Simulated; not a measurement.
In the unnamed program at the PBE level (PAW), CaI2 in the CdI2 type structure (P-3m1) relaxes to a = 4.544 Å, c = 7.869 Å. Ca has 6 nearest neighbours from 3.16 Å (octahedral); I has 3 nearest neighbours from 3.16 Å (trigonal pyramidal). Its formation energy from the elements is -1.65 eV/atom, with no fitted shifts.

It is gapped at this level: 3.90 eV (indirect). The valence maximum lies at Γ and the conduction minimum at M (3 equivalent valleys).

Measured, for comparison: ΔH_f (eV/atom) -1.85 [room temperature; 298 K; as given in Amanda Wang, Ryan Kingsbury, Matthew McDermott et al., Scientific Reports (2021), doi:10.1038/s41598-021-94550-5] against -1.65. The calculation is for a static lattice.

The first step of the workflow began from a Materials Project structure, measured or hypothetical; the Crystallography Open Database files this formula in space group No. 164, but the cells were not matched. Whether it is the stable phase at ambient conditions was not checked. The PBE relaxation kept the symmetry of its start; its stability against distortions is not shown here. The volume lies over 15 % above that of the usual cell of this phase: another minimum, or an error of the functional. A crystal of weakly bound layers computed without a dispersion correction: the cell and the soft elastic constants depend strongly on that. The references are the lowest solids computed at this level, not always the standard phases. Spin–orbit coupling is left out wherever it is not named.

Potentials: the later of the program's two PAW sets.
